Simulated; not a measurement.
**C2H4S2: a spread of methods and bases**

How do the results and run time of C2H4S2 respond when the settings are drawn wide?

Computed with an electronic-structure code, Gaussian basis. Level: the settings change from run to run.

## (1) The geometry

An earlier PBE0-D4 in a triple-zeta def2 set relaxation fixed the geometry.

SMILES `C=C(S)S`, 8 atoms, charge 0, spin multiplicity 1.

Atoms are counted from 1 here; the program's logs count them from 0.

Bond lengths: C1–C2 1.331 Å, C1–H5 1.083 Å, C1–H6 1.082 Å, C2–S3 1.756 Å, C2–S4 1.759 Å, S3–H7 1.344 Å, S4–H8 1.344 Å. Angles: C2–C1–H5 121.6°, C2–C1–H6 120.4°, H5–C1–H6 118.0°, C1–C2–S3 126.0°, C1–C2–S4 120.6°, S3–C2–S4 113.2°, C2–S3–H7 96.7°, C2–S4–H8 96.7°.

Geometry (Å):

| atom | x (Å) | y (Å) | z (Å) |
| --- | --- | --- | --- |
| C1 | -0.2542 | 0.9867 | -0.6131 |
| C2 | -0.1060 | -0.2019 | -0.0326 |
| S3 | 1.4168 | -1.0231 | 0.2663 |
| S4 | -1.5114 | -1.1704 | 0.3946 |
| H5 | 0.5925 | 1.5332 | -1.0097 |
| H6 | -1.2368 | 1.4303 | -0.7100 |
| H7 | 2.2092 | 0.0508 | 0.1047 |
| H8 | -1.0180 | -1.6628 | 1.5442 |

## (2) B3LYP5/def2-mTZVPP

Options: finite nuclei.

The input, in.yaml:

```yaml
crystal:
  periodic: [false, false, false]
  atoms:
    - {symbol: C, position_ang: [-0.254163, 0.986725, -0.613130]}
    - {symbol: C, position_ang: [-0.106001, -0.201854, -0.032624]}
    - {symbol: S, position_ang: [1.416775, -1.023085, 0.266313]}
    - {symbol: S, position_ang: [-1.511363, -1.170439, 0.394579]}
    - {symbol: H, position_ang: [0.592493, 1.533206, -1.009654]}
    - {symbol: H, position_ang: [-1.236807, 1.430323, -0.710046]}
    - {symbol: H, position_ang: [2.209198, 0.050784, 0.104657]}
    - {symbol: H, position_ang: [-1.018031, -1.662761, 1.544206]}
basis:
  gaussian: {orbitals: def2-mTZVPP, nuclear_model: gaussian}
hamiltonian: {xc: {name: B3LYP5}}
output: {forces: true}
```

Command:

```console
> dft run in.yaml --threads 2 --pin off --events-out ev --progress --plain --max-ram 4352MiB
```

Output (excerpt; [...] marks lines left out):

```text
Functional definition: B3LYP5
  name "B3LYP5"
  cite "Stephens, Devlin, Chabalowski & Frisch, J. Phys. Chem. 98, 11623 (1994) doi:10.1021/j100096a001"
  cite "Becke, Phys. Rev. A 38, 3098 (1988) doi:10.1103/PhysRevA.38.3098"
  cite "Lee, Yang & Parr, Phys. Rev. B 37, 785 (1988) doi:10.1103/PhysRevB.37.785"
  cite "Vosko, Wilk & Nusair, Can. J. Phys. 58, 1200 (1980) doi:10.1139/p80-159"
[...]
1028 factors; integrals over basis functions are off by at most 1.2e-3 eV
[...]
mean field -23806.23532530 eV, -874.8630117588 hartree, gradient 2.0e-5 eV, S^2 0.000000; 0 other end points of the search recorded, 0 dependent functions left out
[...]
reference -23806.23555001 eV, -874.8630200168 hartree; 24, 24 occupied and 88, 88 virtual orbitals, 1028 factors
Total energy: -23806.23555001 eV, -874.8630200168 hartree
Atom 0 at    -0.254163     0.986725    -0.613130 Å, force    -0.012563     0.154595    -0.083063 eV/Å
Atom 1 at    -0.106001    -0.201854    -0.032624 Å, force    -0.069131     0.438458    -0.193339 eV/Å
Atom 2 at     1.416775    -1.023085     0.266313 Å, force     0.547596    -0.364506     0.097488 eV/Å
Atom 3 at    -1.511363    -1.170439     0.394579 Å, force    -0.585250    -0.313629     0.063318 eV/Å
Atom 4 at     0.592493     1.533206    -1.009654 Å, force    -0.025191     0.024975    -0.010318 eV/Å
Atom 5 at    -1.236807     1.430323    -0.710046 Å, force     0.018903     0.038717    -0.013540 eV/Å
Atom 6 at     2.209198     0.050784     0.104657 Å, force     0.125214     0.094026    -0.000640 eV/Å
Atom 7 at    -1.018031    -1.662761     1.544206 Å, force     0.000421    -0.072635     0.140094 eV/Å
Dipole moment:     0.157037     0.184994     0.065605 e Å
```

It took 2.3 s on 2 threads of Arm Neoverse V1, shared host.

Largest force 0.667 eV/Å, dipole 1.21 D.

## (3) B97M-V/cc-pVTZ-DK

Set apart from the defaults: coordinates scaled by 1.05, relativity set to scalar, the search for lower states set to full.

The input, in.yaml:

```yaml
crystal:
  periodic: [false, false, false]
  atoms:
    - {symbol: C, position_ang: [-0.266871, 1.036061, -0.643786]}
    - {symbol: C, position_ang: [-0.111301, -0.211947, -0.034256]}
    - {symbol: S, position_ang: [1.487613, -1.074239, 0.279629]}
    - {symbol: S, position_ang: [-1.586932, -1.228961, 0.414308]}
    - {symbol: H, position_ang: [0.622118, 1.609867, -1.060137]}
    - {symbol: H, position_ang: [-1.298647, 1.501839, -0.745548]}
    - {symbol: H, position_ang: [2.319658, 0.053324, 0.109890]}
    - {symbol: H, position_ang: [-1.068933, -1.745899, 1.621416]}
basis:
  gaussian: {orbitals: cc-pVTZ-DK}
hamiltonian: {xc: {name: B97M-V}, pseudopotentials: {relativity: scalar}}
scf: {lower_state_search: full}
output: {forces: true}
```

The command is unchanged.

Output (excerpt; [...] marks lines left out):

```text
Functional definition: B97M-V
  name "B97M-V"
  cite "Mardirossian & Head-Gordon, J. Chem. Phys. 142, 074111 (2015) doi:10.1063/1.4907719"
  cite "Becke, J. Chem. Phys. 107, 8554 (1997) doi:10.1063/1.475007"
  cite "Vydrov & Van Voorhis, J. Chem. Phys. 133, 244103 (2010) doi:10.1063/1.3521275"
  # Of w^i u^j: cxij and so on, Table III.
[...]
  gx(w, u) = cx00 + cx01*u + cx02*u^2 + (cx10 + cx11*u)*w
  gss(w, u) = css00 + css02*u^2 + css10*w + (css32*w^3 + css42*w^4)*u^2
  gos(w, u) = cos00 + cos01*u + cos03*u^3 + cos10*w + cos32*w^3*u^2
[...]
      + integral(e_c_pw_mod_opposite_spin*gos(b97_w_opposite, b97_u_opposite)) + vv10(b, c)
1110 factors; their error is unknown
[...]
mean field -23864.48681531 eV, -877.0037145324 hartree, gradient 6.8e-5 eV, S^2 0.000000; 0 other end points of the search recorded, 0 dependent functions left out
[...]
reference -23864.48686779 eV, -877.0037164609 hartree; 24, 24 occupied and 160, 160 virtual orbitals, 1110 factors
Total energy: -23864.48686779 eV, -877.0037164609 hartree
Relativity: scalar
Atom 0 at    -0.266871     1.036061    -0.643786 Å, force     0.146534    -1.474006     0.705547 eV/Å
Atom 1 at    -0.111301    -0.211947    -0.034256 Å, force    -0.270500     1.568663    -0.845905 eV/Å
Atom 2 at     1.487613    -1.074239     0.279629 Å, force    -0.617168     1.884744    -0.465034 eV/Å
Atom 3 at    -1.586932    -1.228961     0.414308 Å, force     1.901789     0.400164     0.792825 eV/Å
Atom 4 at     0.622118     1.609867    -1.060137 Å, force    -1.409438    -1.003518     0.714298 eV/Å
Atom 5 at    -1.298647     1.501839    -0.745548 Å, force     1.670634    -0.830870     0.198076 eV/Å
Atom 6 at     2.319658     0.053324     0.109890 Å, force    -0.937598    -1.137517     0.168817 eV/Å
Atom 7 at    -1.068933    -1.745899     1.621416 Å, force    -0.484254     0.592341    -1.268624 eV/Å
Dipole moment:     0.147505     0.182189     0.062717 e Å
```

Run time: 14 s. Hardware: 2 threads of Arm Neoverse V1, shared host.

Largest force 2.099 eV/Å, dipole 1.17 D.

## (4) PBE0/def2-TZVP

Set apart from the defaults: unrestricted orbitals.

The input, in.yaml:

```yaml
crystal:
  periodic: [false, false, false]
  atoms:
    - {symbol: C, position_ang: [-0.254163, 0.986725, -0.613130]}
    - {symbol: C, position_ang: [-0.106001, -0.201854, -0.032624]}
    - {symbol: S, position_ang: [1.416775, -1.023085, 0.266313]}
    - {symbol: S, position_ang: [-1.511363, -1.170439, 0.394579]}
    - {symbol: H, position_ang: [0.592493, 1.533206, -1.009654]}
    - {symbol: H, position_ang: [-1.236807, 1.430323, -0.710046]}
    - {symbol: H, position_ang: [2.209198, 0.050784, 0.104657]}
    - {symbol: H, position_ang: [-1.018031, -1.662761, 1.544206]}
basis:
  gaussian: {orbitals: def2-TZVP}
magnetization: {spin_polarized: true, initial_magnetization: 0}
hamiltonian: {xc: {name: PBE0}}
output: {forces: true}
```

The command is unchanged.

Output (excerpt; [...] marks lines left out):

```text
Functional definition: PBE0
  name "PBE0"
  cite "Adamo & Barone, J. Chem. Phys. 110, 6158 (1999) doi:10.1063/1.478522"
  cite "Perdew, Burke & Ernzerhof, Phys. Rev. Lett. 77, 3865 (1996) doi:10.1103/PhysRevLett.77.3865"
  parent pbe
[...]
1078 factors; their error is unknown
[...]
mean field -23800.50621336 eV, -874.6524707783 hartree, gradient 4.5e-5 eV, S^2 0.000000; 0 other end points of the search recorded, 0 dependent functions left out
[...]
reference -23800.50623892 eV, -874.6524717179 hartree; 24, 24 occupied and 136, 136 virtual orbitals, 1078 factors
Total energy: -23800.50623892 eV, -874.6524717179 hartree
Atom 0 at    -0.254163     0.986725    -0.613130 Å, force     0.000557     0.006365    -0.003266 eV/Å
Atom 1 at    -0.106001    -0.201854    -0.032624 Å, force    -0.002405     0.001785    -0.001238 eV/Å
Atom 2 at     1.416775    -1.023085     0.266313 Å, force     0.011461    -0.006523     0.002046 eV/Å
Atom 3 at    -1.511363    -1.170439     0.394579 Å, force    -0.010476    -0.005456     0.000631 eV/Å
Atom 4 at     0.592493     1.533206    -1.009654 Å, force     0.000247     0.002721    -0.001229 eV/Å
Atom 5 at    -1.236807     1.430323    -0.710046 Å, force    -0.002241     0.002968    -0.001337 eV/Å
Atom 6 at     2.209198     0.050784     0.104657 Å, force     0.003915     0.001138    -0.000182 eV/Å
Atom 7 at    -1.018031    -1.662761     1.544206 Å, force    -0.001059    -0.002998     0.004575 eV/Å
Dipole moment:     0.160348     0.195030     0.065365 e Å
```

Wall time 5.5 s (2 threads of Arm Neoverse V1, shared host).

Largest force 0.013 eV/Å, dipole 1.25 D, ⟨S²⟩ 0.000.

## (5) PBE0-DH/aug-cc-pVTZ

Set apart from the defaults: unrestricted orbitals, high accuracy.

Edit in.yaml of step 4 so:

```diff
@@ -12,5 +12,5 @@
 basis:
-  gaussian: {orbitals: def2-TZVP}
+  gaussian: {orbitals: aug-cc-pVTZ}
 magnetization: {spin_polarized: true, initial_magnetization: 0}
-hamiltonian: {xc: {name: PBE0}}
-output: {forces: true}
+hamiltonian: {xc: {name: PBE0-DH}}
+accuracy: high
```

Same command.

Output (excerpt; [...] marks lines left out):

```text
Functional definition: PBE0-DH
  name "PBE0-DH"
  cite "Brémond & Adamo, J. Chem. Phys. 135, 024106 (2011) doi:10.1063/1.3604569"
  cite "Perdew, Burke & Ernzerhof, Phys. Rev. Lett. 77, 3865 (1996) doi:10.1103/PhysRevLett.77.3865"
[...]
4304 factors; integrals over basis functions are off by at most 3.3e-9 eV
[...]
mean field -23796.93249487 eV, -874.5211390461 hartree, gradient 9.9e-8 eV, S^2 0.000000; 0 other end points of the search recorded, 0 dependent functions left out
12 core orbitals not correlated: weight in the atoms' cores, before any rotation towards them, 1.000 or more for the frozen orbitals, at most 0.000 for the correlated occupied ones
reference -23796.93249808 eV, -874.5211391643 hartree; 12, 12 occupied and 260, 260 virtual orbitals, 4304 factors
second order -23.54669609 eV of doubles, -0.00000000 eV of singles
Total energy: -23799.87583509 eV, -874.6293048044 hartree
```

Run time: 65 s. Hardware: 2 threads of Arm Neoverse V1, shared host; peak memory 2.7 GiB.

⟨S²⟩ 0.000.

(Continued in part 2 of 2.)
